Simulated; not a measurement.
# C₃H₆FN: single points with varied inputs

Aim: run C₃H₆FN under a spread of inputs, and see what each costs and gives.

Computed with an electronic-structure code, Gaussian basis. Level: the settings change from run to run.

## Step 1: The molecule

The structure was relaxed beforehand with PBE0-D4 in a triple-zeta def2 set.

11 atoms, charge 0, spin multiplicity 1.

Atoms are counted from 1 here; the program's logs count them from 0.

Bond lengths: C1–N2 1.259 Å, C1–H6 1.089 Å, C1–H7 1.092 Å, N2–C3 1.421 Å, C3–C4 1.509 Å, C3–F5 1.396 Å, C3–H8 1.096 Å, C4–H9 1.092 Å, C4–H10 1.090 Å, C4–H11 1.090 Å. Angles: N2–C1–H6 118.4°, N2–C1–H7 123.6°, H6–C1–H7 118.1°, C1–N2–C3 120.2°, N2–C3–C4 110.8°, N2–C3–F5 113.4°, N2–C3–H8 107.3°, C4–C3–F5 108.3°, C4–C3–H8 111.1°, F5–C3–H8 105.9°, C3–C4–H9 109.7°, C3–C4–H10 110.0°, C3–C4–H11 109.8°, H9–C4–H10 109.2°, H9–C4–H11 108.8°, H10–C4–H11 109.4°.

Geometry (Å):

```xyz
11

C    -1.3923    1.3006    0.1989
N    -0.9082    0.3496   -0.4691
C     0.4829    0.0685   -0.4086
C     0.7239   -1.3346    0.0910
F     1.1926    0.9515    0.4069
H    -2.4636    1.4854    0.1354
H    -0.7954    1.9539    0.8391
H     0.8866    0.2034   -1.4186
H     0.3289   -1.4372    1.1034
H     1.7929   -1.5484    0.0996
H     0.2172   -2.0497   -0.5572
```

## Step 2: RPBE/6-31G

Options: atoms shaken by 0.03 Å, density fitting with def2-universal-jkfit, a grid of angular degree 47, high accuracy.

in.yaml

```yaml
crystal:
  periodic: [false, false, false]
  atoms:
    - {symbol: C, position_ang: [-1.439315, 1.275136, 0.245669]}
    - {symbol: N, position_ang: [-0.911173, 0.347811, -0.442088]}
    - {symbol: C, position_ang: [0.498113, 0.079846, -0.371120]}
    - {symbol: C, position_ang: [0.723376, -1.326656, 0.089787]}
    - {symbol: F, position_ang: [1.213611, 0.927099, 0.420773]}
    - {symbol: H, position_ang: [-2.448202, 1.469412, 0.150689]}
    - {symbol: H, position_ang: [-0.774661, 1.899904, 0.830362]}
    - {symbol: H, position_ang: [0.819058, 0.215450, -1.445592]}
    - {symbol: H, position_ang: [0.347439, -1.412976, 1.058405]}
    - {symbol: H, position_ang: [1.831141, -1.530811, 0.084125]}
    - {symbol: H, position_ang: [0.205139, -2.042360, -0.561607]}
basis:
  gaussian: {orbitals: 6-31G, fitting: {mean_field: def2-universal-jkfit}, final_grid: {core_spheres: 20, valence_spheres: 16, degree: 47}}
hamiltonian: {xc: {name: RPBE}}
accuracy: high
output: {forces: true}
```

Launch:

```console
dft run in.yaml --threads 4 --pin off --events-out ev --progress --plain --max-ram 10444MiB
```

What it wrote, cut to the lines that bear on the results:

```text
Functional definition: RPBE
  name "RPBE"
  cite "Hammer, Hansen & Nørskov, Phys. Rev. B 59, 7413 (1999) doi:10.1103/PhysRevB.59.7413"
  cite "Perdew, Burke & Ernzerhof, Phys. Rev. Lett. 77, 3865 (1996) doi:10.1103/PhysRevLett.77.3865"
[...]
487 factors; integrals over basis functions are off by at most 4.8e-2 eV
[...]
mean field -7412.72246061 eV, -272.4125259038 hartree, gradient 3.7e-8 eV, S^2 0.000000; 0 other end points of the search recorded, 0 dependent functions left out
[...]
reference -7412.72246290 eV, -272.4125259879 hartree; 20, 20 occupied and 37, 37 virtual orbitals, 487 factors
Total energy: -7412.72246290 eV, -272.4125259879 hartree
Atom 0 at    -1.439315     1.275136     0.245669 Å, force     2.142317     0.570161     0.449196 eV/Å
Atom 1 at    -0.911173     0.347811    -0.442088 Å, force    -0.588025    -1.450031    -0.909389 eV/Å
Atom 2 at     0.498113     0.079846    -0.371120 Å, force    -1.340975    -1.412249    -3.470430 eV/Å
Atom 3 at     0.723376    -1.326656     0.089787 Å, force     1.732151    -0.733154    -1.674126 eV/Å
Atom 4 at     1.213611     0.927099     0.420773 Å, force     1.907320     2.342752     2.067989 eV/Å
Atom 5 at    -2.448202     1.469412     0.150689 Å, force    -2.492251     0.521815    -0.007490 eV/Å
Atom 6 at    -0.774661     1.899904     0.830362 Å, force    -0.195115     0.732760     0.754365 eV/Å
Atom 7 at     0.819058     0.215450    -1.445592 Å, force     0.243427    -0.047786     0.581294 eV/Å
Atom 8 at     0.347439    -1.412976     1.058405 Å, force    -0.705064    -0.405952     2.219365 eV/Å
Atom 9 at     1.831141    -1.530811     0.084125 Å, force    -0.752632    -0.062545     0.051943 eV/Å
Atom 10 at     0.205139    -2.042360    -0.561607 Å, force     0.048848    -0.055770    -0.062716 eV/Å
Dipole moment:    -0.019211    -0.033711     0.035945 e Å
```

Run time: 0.5 s. Hardware: 4 threads of Intel Xeon 6975P-C, shared host.

Largest force 3.980 eV/Å, dipole 0.25 D.

## Step 3: PBE-QIDH/6-31++G**

Options: charge +1, multiplicity 2, a grid of angular degree 23, high accuracy.

in.yaml

```yaml
crystal:
  periodic: [false, false, false]
  atoms:
    - {symbol: C, position_ang: [-1.392334, 1.300575, 0.198923]}
    - {symbol: N, position_ang: [-0.908213, 0.349564, -0.469124]}
    - {symbol: C, position_ang: [0.482906, 0.068471, -0.408619]}
    - {symbol: C, position_ang: [0.723925, -1.334625, 0.090968]}
    - {symbol: F, position_ang: [1.192560, 0.951504, 0.406881]}
    - {symbol: H, position_ang: [-2.463571, 1.485404, 0.135355]}
    - {symbol: H, position_ang: [-0.795413, 1.953888, 0.839053]}
    - {symbol: H, position_ang: [0.886553, 0.203386, -1.418602]}
    - {symbol: H, position_ang: [0.328893, -1.437169, 1.103383]}
    - {symbol: H, position_ang: [1.792882, -1.548440, 0.099578]}
    - {symbol: H, position_ang: [0.217211, -2.049658, -0.557197]}
basis:
  gaussian: {orbitals: "6-31++G**", final_grid: {core_spheres: 8, valence_spheres: 7, degree: 23}}
total_charge: 1
magnetization: {spin_polarized: true, initial_magnetization: 1}
hamiltonian: {xc: {name: PBE-QIDH}}
accuracy: high
```

Launched as before.

What it wrote, cut to the lines that bear on the results:

```text
Functional definition: PBE-QIDH
  name "PBE-QIDH"
  cite "Brémond, Sancho-García, Pérez-Jiménez & Adamo, J. Chem. Phys. 141, 031101 (2014) doi:10.1063/1.4890314"
  cite "Perdew, Burke & Ernzerhof, Phys. Rev. Lett. 77, 3865 (1996) doi:10.1103/PhysRevLett.77.3865"
[...]
2926 factors; integrals over basis functions are off by at most 3.4e-9 eV
[...]
mean field -7386.71401881 eV, -271.4567332967 hartree, gradient 3.0e-8 eV, S^2 0.800972; 2 other end points of the search recorded, 0 dependent functions left out
5 core orbitals not correlated: weight in the atoms' cores, before any rotation towards them, 1.000 or more for the frozen orbitals, at most 0.000 for the correlated occupied ones
reference -7386.71402278 eV, -271.4567334424 hartree; 15, 14 occupied and 111, 112 virtual orbitals, 2926 factors
second order -22.29605247 eV of doubles, -0.00000000 eV of singles
Total energy: -7394.14604027 eV, -271.7298550476 hartree
```

It took 3.2 s on 4 threads of Intel Xeon 6975P-C, shared host; peak memory 0.69 GiB.

⟨S²⟩ 0.801.

## Step 4: SPW92/def2-mTZVP

This run has atoms shaken by 0.08 Å, density fitting with def2-universal-jkfit, relativity set to none.

in.yaml

```yaml
crystal:
  periodic: [false, false, false]
  atoms:
    - {symbol: C, position_ang: [-1.230740, 1.246591, 0.025406]}
    - {symbol: N, position_ang: [-0.918058, 0.264098, -0.541445]}
    - {symbol: C, position_ang: [0.444993, -0.047947, -0.423514]}
    - {symbol: C, position_ang: [0.722476, -1.308521, 0.225428]}
    - {symbol: F, position_ang: [1.217334, 0.981020, 0.526990]}
    - {symbol: H, position_ang: [-2.499302, 1.411837, 0.131329]}
    - {symbol: H, position_ang: [-0.780859, 1.993879, 0.704382]}
    - {symbol: H, position_ang: [0.705969, 0.171475, -1.353745]}
    - {symbol: H, position_ang: [0.325970, -1.471872, 1.120805]}
    - {symbol: H, position_ang: [1.752924, -1.521610, 0.087643]}
    - {symbol: H, position_ang: [0.265770, -2.107404, -0.548651]}
basis:
  gaussian: {orbitals: def2-mTZVP, fitting: {mean_field: def2-universal-jkfit}}
hamiltonian: {xc: {name: SPW92}, pseudopotentials: {relativity: none}}
output: {forces: true}
```

Same command.

What it wrote, cut to the lines that bear on the results:

```text
Functional definition: SPW92
  name "SPW92"
  cite "Dirac, Proc. Camb. Phil. Soc. 26, 376 (1930) doi:10.1017/S0305004100016108"
  cite "Slater, Phys. Rev. 81, 385 (1951) doi:10.1103/PhysRev.81.385"
  cite "Perdew & Wang, Phys. Rev. B 45, 13244 (1992) doi:10.1103/PhysRevB.45.13244"
[...]
487 factors; integrals over basis functions are off by at most 1.6e0 eV
[...]
mean field -7355.90164714 eV, -270.3243995230 hartree, gradient 1.5e-5 eV, S^2 0.000000; 0 other end points of the search recorded, 0 dependent functions left out
[...]
reference -7355.90168386 eV, -270.3244008726 hartree; 20, 20 occupied and 93, 93 virtual orbitals, 487 factors
Total energy: -7355.90168386 eV, -270.3244008726 hartree
Atom 0 at    -1.230740     1.246591     0.025406 Å, force    -8.209722     6.576444     4.513253 eV/Å
Atom 1 at    -0.918058     0.264098    -0.541445 Å, force     2.994284    -5.189542    -1.738197 eV/Å
Atom 2 at     0.444993    -0.047947    -0.423514 Å, force    -0.900949     1.192501     5.006018 eV/Å
Atom 3 at     0.722476    -1.308521     0.225428 Å, force     0.316422    -1.843240    -6.872713 eV/Å
Atom 4 at     1.217334     0.981020     0.526990 Å, force    -1.194393    -1.374892    -1.819118 eV/Å
Atom 5 at    -2.499302     1.411837     0.131329 Å, force     2.822389    -0.002252    -0.720216 eV/Å
Atom 6 at    -0.780859     1.993879     0.704382 Å, force     0.987128    -0.457067    -0.430232 eV/Å
Atom 7 at     0.705969     0.171475    -1.353745 Å, force     2.945408     0.551695    -4.314678 eV/Å
Atom 8 at     0.325970    -1.471872     1.120805 Å, force    -1.681336    -0.436790     4.163003 eV/Å
Atom 9 at     1.752924    -1.521610     0.087643 Å, force     1.441657    -0.217275     0.623548 eV/Å
Atom 10 at     0.265770    -2.107404    -0.548651 Å, force     0.479114     1.200417     1.589333 eV/Å
Dipole moment:    -0.068880    -0.216071    -0.088458 e Å
```

Wall time 0.3 s (4 threads of Intel Xeon 6975P-C, shared host).

Largest force 11.446 eV/Å, dipole 1.17 D.

## Step 5: B97M-V/aug-cc-pVTZ

in.yaml

```yaml
crystal:
  periodic: [false, false, false]
  atoms:
    - {symbol: C, position_ang: [-1.392334, 1.300575, 0.198923]}
    - {symbol: N, position_ang: [-0.908213, 0.349564, -0.469124]}
    - {symbol: C, position_ang: [0.482906, 0.068471, -0.408619]}
    - {symbol: C, position_ang: [0.723925, -1.334625, 0.090968]}
    - {symbol: F, position_ang: [1.192560, 0.951504, 0.406881]}
    - {symbol: H, position_ang: [-2.463571, 1.485404, 0.135355]}
    - {symbol: H, position_ang: [-0.795413, 1.953888, 0.839053]}
    - {symbol: H, position_ang: [0.886553, 0.203386, -1.418602]}
    - {symbol: H, position_ang: [0.328893, -1.437169, 1.103383]}
    - {symbol: H, position_ang: [1.792882, -1.548440, 0.099578]}
    - {symbol: H, position_ang: [0.217211, -2.049658, -0.557197]}
basis:
  gaussian: {orbitals: aug-cc-pVTZ}
hamiltonian: {xc: {name: B97M-V}}
output: {forces: true}
```

The command is unchanged.

What it wrote, cut to the lines that bear on the results:

```text
Functional definition: B97M-V
  name "B97M-V"
  cite "Mardirossian & Head-Gordon, J. Chem. Phys. 142, 074111 (2015) doi:10.1063/1.4907719"
  cite "Becke, J. Chem. Phys. 107, 8554 (1997) doi:10.1063/1.475007"
  cite "Vydrov & Van Voorhis, J. Chem. Phys. 133, 244103 (2010) doi:10.1063/1.3521275"
  # Of w^i u^j: cxij and so on, Table III.
[...]
  gx(w, u) = cx00 + cx01*u + cx02*u^2 + (cx10 + cx11*u)*w
  gss(w, u) = css00 + css02*u^2 + css10*w + (css32*w^3 + css42*w^4)*u^2
  gos(w, u) = cos00 + cos01*u + cos03*u^3 + cos10*w + cos32*w^3*u^2
[...]
      + integral(e_c_pw_mod_opposite_spin*gos(b97_w_opposite, b97_u_opposite)) + vv10(b, c)
1386 factors; their error is unknown
[...]
mean field -7416.80192921 eV, -272.5624436096 hartree, gradient 7.0e-5 eV, S^2 0.000000; 0 other end points of the search recorded, 0 dependent functions left out
[...]
Atom 1 at    -0.908213     0.349564    -0.469124 Å, force    -0.023356    -0.041339    -0.024162 eV/Å
Atom 2 at     0.482906     0.068471    -0.408619 Å, force    -0.014637    -0.130951    -0.257185 eV/Å
Atom 3 at     0.723925    -1.334625     0.090968 Å, force     0.029331    -0.061149     0.028140 eV/Å
Atom 4 at     1.192560     0.951504     0.406881 Å, force     0.052232     0.044687     0.076394 eV/Å
Atom 5 at    -2.463571     1.485404     0.135355 Å, force     0.255541    -0.044344     0.019095 eV/Å
Atom 6 at    -0.795413     1.953888     0.839053 Å, force    -0.139477    -0.106072    -0.116452 eV/Å
Atom 7 at     0.886553     0.203386    -1.418602 Å, force    -0.072229    -0.017600     0.210926 eV/Å
Atom 8 at     0.328893    -1.437169     1.103383 Å, force     0.076857     0.019833    -0.197849 eV/Å
Atom 9 at     1.792882    -1.548440     0.099578 Å, force    -0.229789     0.039726     0.003664 eV/Å
Atom 10 at     0.217211    -2.049658    -0.557197 Å, force     0.108190     0.146994     0.142373 eV/Å
Dipole moment:    -0.053202    -0.050447     0.014227 e Å
```

It took 6.5 s on 4 threads of Intel Xeon 6975P-C, shared host; peak memory 0.69 GiB.

Largest force 0.289 eV/Å, dipole 0.36 D.

## Step 6: BLYP/aug-cc-pVDZ

Options: charge +1, multiplicity 2, relativity set to none.

Edit in.yaml of step 5 so:

```diff
@@ -15,4 +15,6 @@
 basis:
-  gaussian: {orbitals: aug-cc-pVTZ}
-hamiltonian: {xc: {name: B97M-V}}
+  gaussian: {orbitals: aug-cc-pVDZ}
+total_charge: 1
+magnetization: {spin_polarized: true, initial_magnetization: 1}
+hamiltonian: {xc: {name: BLYP}, pseudopotentials: {relativity: none}}
 output: {forces: true}
```

Launched as before.

What it wrote, cut to the lines that bear on the results:

```text
Functional definition: BLYP
  name "BLYP"
  cite "Becke, Phys. Rev. A 38, 3098 (1988) doi:10.1103/PhysRevA.38.3098"
  cite "Lee, Yang & Parr, Phys. Rev. B 37, 785 (1988) doi:10.1103/PhysRevB.37.785"
[...]
1498 factors; their error is unknown
[...]
mean field -7403.66619125 eV, -272.0797141433 hartree, gradient 2.4e-6 eV, S^2 0.754858; 6 other end points of the search recorded, 0 dependent functions left out
[...]
reference -7403.66658369 eV, -272.0797285652 hartree; 20, 19 occupied and 149, 150 virtual orbitals, 1498 factors
Total energy: -7403.66658369 eV, -272.0797285652 hartree
Atom 0 at    -1.392334     1.300575     0.198923 Å, force    -1.785021    -0.742918    -0.932524 eV/Å
Atom 1 at    -0.908213     0.349564    -0.469124 Å, force    -0.320337     2.680181     2.007649 eV/Å
Atom 2 at     0.482906     0.068471    -0.408619 Å, force     3.272879    -2.518412    -1.455908 eV/Å
Atom 3 at     0.723925    -1.334625     0.090968 Å, force     0.036420    -0.079296     0.217640 eV/Å
Atom 4 at     1.192560     0.951504     0.406881 Å, force    -0.761397     0.546011     0.104596 eV/Å
Atom 5 at    -2.463571     1.485404     0.135355 Å, force    -0.773678     0.281565     0.046117 eV/Å
Atom 6 at    -0.795413     1.953888     0.839053 Å, force     0.379454     0.312852     0.362523 eV/Å
Atom 7 at     0.886553     0.203386    -1.418602 Å, force     0.074456     0.105689    -0.395698 eV/Å
Atom 8 at     0.328893    -1.437169     1.103383 Å, force    -0.178631    -0.154405     0.445022 eV/Å
Atom 9 at     1.792882    -1.548440     0.099578 Å, force     0.388724    -0.014377    -0.047345 eV/Å
Atom 10 at     0.217211    -2.049658    -0.557197 Å, force    -0.332869    -0.416890    -0.352071 eV/Å
Dipole moment:    -0.705333     0.181710    -0.087967 e Å
```

Wall time 4.3 s (4 threads of Intel Xeon 6975P-C, shared host); peak memory 0.41 GiB.

Largest force 4.379 eV/Å, ⟨S²⟩ 0.755.

## Step 7: PBEsol/def2-TZVPD

This run has atoms shaken by 0.03 Å, a grid of angular degree 23, relativity set to scalar.

in.yaml

```yaml
crystal:
  periodic: [false, false, false]
  atoms:
    - {symbol: C, position_ang: [-1.395822, 1.306341, 0.211012]}
    - {symbol: N, position_ang: [-0.887880, 0.375702, -0.489264]}
    - {symbol: C, position_ang: [0.448490, 0.059018, -0.388221]}
    - {symbol: C, position_ang: [0.728271, -1.351302, 0.092189]}
    - {symbol: F, position_ang: [1.156454, 0.952634, 0.366218]}
    - {symbol: H, position_ang: [-2.458816, 1.505908, 0.175445]}
    - {symbol: H, position_ang: [-0.777038, 2.006737, 0.805055]}
    - {symbol: H, position_ang: [0.853442, 0.226034, -1.345524]}
    - {symbol: H, position_ang: [0.303008, -1.388185, 1.166937]}
    - {symbol: H, position_ang: [1.820493, -1.573631, 0.116033]}
    - {symbol: H, position_ang: [0.182314, -2.134889, -0.588453]}
basis:
  gaussian: {orbitals: def2-TZVPD, final_grid: {core_spheres: 8, valence_spheres: 7, degree: 23}}
hamiltonian: {xc: {name: PBEsol}, pseudopotentials: {relativity: scalar}}
output: {forces: true}
```

Launched as before.

What it wrote, cut to the lines that bear on the results:

```text
Functional definition: PBEsol
  name "PBEsol"
  cite "Perdew et al., Phys. Rev. Lett. 100, 136406 (2008) doi:10.1103/PhysRevLett.100.136406"
  cite "Perdew, Burke & Ernzerhof, Phys. Rev. Lett. 77, 3865 (1996) doi:10.1103/PhysRevLett.77.3865"
  parent pbesol
[...]
1204 factors; their error is unknown
[...]
mean field -7385.70976398 eV, -271.4198276124 hartree, gradient 1.2e-5 eV, S^2 0.000000; 0 other end points of the search recorded, 0 dependent functions left out
[...]
reference -7385.70980665 eV, -271.4198291803 hartree; 20, 20 occupied and 222, 222 virtual orbitals, 1204 factors
Total energy: -7385.70980665 eV, -271.4198291803 hartree
Relativity: scalar
Atom 0 at    -1.395822     1.306341     0.211012 Å, force     0.797925     0.317979    -0.181665 eV/Å
Atom 1 at    -0.887880     0.375702    -0.489264 Å, force    -1.904069    -0.414935     0.539812 eV/Å
Atom 2 at     0.448490     0.059018    -0.388221 Å, force     0.429419    -0.605197    -0.040806 eV/Å
Atom 3 at     0.728271    -1.351302     0.092189 Å, force    -1.306069    -1.033159     0.520674 eV/Å
Atom 4 at     1.156454     0.952634     0.366218 Å, force     0.971938     0.875029     1.471097 eV/Å
Atom 5 at    -2.458816     1.505908     0.175445 Å, force    -0.576530    -0.006589    -0.208687 eV/Å
Atom 6 at    -0.777038     2.006737     0.805055 Å, force    -0.039012    -0.207107     0.181286 eV/Å
Atom 7 at     0.853442     0.226034    -1.345524 Å, force     0.739943    -0.110575    -2.104259 eV/Å
Atom 8 at     0.303008    -1.388185     1.166937 Å, force     0.544773    -0.315949    -1.313500 eV/Å
Atom 9 at     1.820493    -1.573631     0.116033 Å, force    -0.489995     0.201407    -0.056075 eV/Å
Atom 10 at     0.182314    -2.134889    -0.588453 Å, force     0.831678     1.299096     1.192124 eV/Å
Dipole moment:    -0.026103    -0.050410     0.030754 e Å
```

Run time: 1 s. Hardware: 4 threads of Intel Xeon 6975P-C, shared host; peak memory 0.29 GiB.

Largest force 2.233 eV/Å, dipole 0.31 D.

## Step 8: PBE0-DH/aug-pcseg-2

Set apart from the defaults: relativity set to none, the search for lower states set to light.

in.yaml

```yaml
crystal:
  periodic: [false, false, false]
  atoms:
    - {symbol: C, position_ang: [-1.392334, 1.300575, 0.198923]}
    - {symbol: N, position_ang: [-0.908213, 0.349564, -0.469124]}
    - {symbol: C, position_ang: [0.482906, 0.068471, -0.408619]}
    - {symbol: C, position_ang: [0.723925, -1.334625, 0.090968]}
    - {symbol: F, position_ang: [1.192560, 0.951504, 0.406881]}
    - {symbol: H, position_ang: [-2.463571, 1.485404, 0.135355]}
    - {symbol: H, position_ang: [-0.795413, 1.953888, 0.839053]}
    - {symbol: H, position_ang: [0.886553, 0.203386, -1.418602]}
    - {symbol: H, position_ang: [0.328893, -1.437169, 1.103383]}
    - {symbol: H, position_ang: [1.792882, -1.548440, 0.099578]}
    - {symbol: H, position_ang: [0.217211, -2.049658, -0.557197]}
basis:
  gaussian: {orbitals: aug-pcseg-2}
hamiltonian: {xc: {name: PBE0-DH}, pseudopotentials: {relativity: none}}
scf: {lower_state_search: light}
output: {forces: true}
```

Launched as before.

What it wrote, cut to the lines that bear on the results:

```text
Functional definition: PBE0-DH
  name "PBE0-DH"
  cite "Brémond & Adamo, J. Chem. Phys. 135, 024106 (2011) doi:10.1063/1.3604569"
  cite "Perdew, Burke & Ernzerhof, Phys. Rev. Lett. 77, 3865 (1996) doi:10.1103/PhysRevLett.77.3865"
[...]
2242 factors; integrals over basis functions are off by at most 1.1e-3 eV
[...]
mean field -7405.88272372 eV, -272.1611702091 hartree, gradient 7.2e-6 eV, S^2 0.000000; 0 other end points of the search recorded, 0 dependent functions left out
5 core orbitals not correlated: weight in the atoms' cores, before any rotation towards them, 1.000 or more for the frozen orbitals, at most 0.000 for the correlated occupied ones
reference -7405.88275354 eV, -272.1611713048 hartree; 15, 15 occupied and 348, 348 virtual orbitals, 2242 factors
second order -31.47374099 eV of doubles, -0.00000000 eV of singles
[...]
Atom 1 at    -0.908213     0.349564    -0.469124 Å, force     0.052822     0.127803     0.133245 eV/Å
Atom 2 at     0.482906     0.068471    -0.408619 Å, force     0.119264     0.056402    -0.028154 eV/Å
Atom 3 at     0.723925    -1.334625     0.090968 Å, force     0.001004    -0.006524     0.021601 eV/Å
Atom 4 at     1.192560     0.951504     0.406881 Å, force    -0.183186    -0.173397    -0.156537 eV/Å
Atom 5 at    -2.463571     1.485404     0.135355 Å, force     0.187693    -0.038104     0.005005 eV/Å
Atom 6 at    -0.795413     1.953888     0.839053 Å, force    -0.084751    -0.122558    -0.113294 eV/Å
Atom 7 at     0.886553     0.203386    -1.418602 Å, force    -0.070283    -0.016530     0.195721 eV/Å
Atom 8 at     0.328893    -1.437169     1.103383 Å, force     0.057423     0.019200    -0.149099 eV/Å
Atom 9 at     1.792882    -1.548440     0.099578 Å, force    -0.156724     0.035416    -0.000457 eV/Å
Atom 10 at     0.217211    -2.049658    -0.557197 Å, force     0.072421     0.115420     0.091059 eV/Å
Dipole moment:    -0.060960    -0.041354     0.020566 e Å
```

It took 20 s on 4 threads of Intel Xeon 6975P-C, shared host; peak memory 1.9 GiB.

Largest force 0.297 eV/Å, dipole 0.37 D.

[end of part 1 of 2]
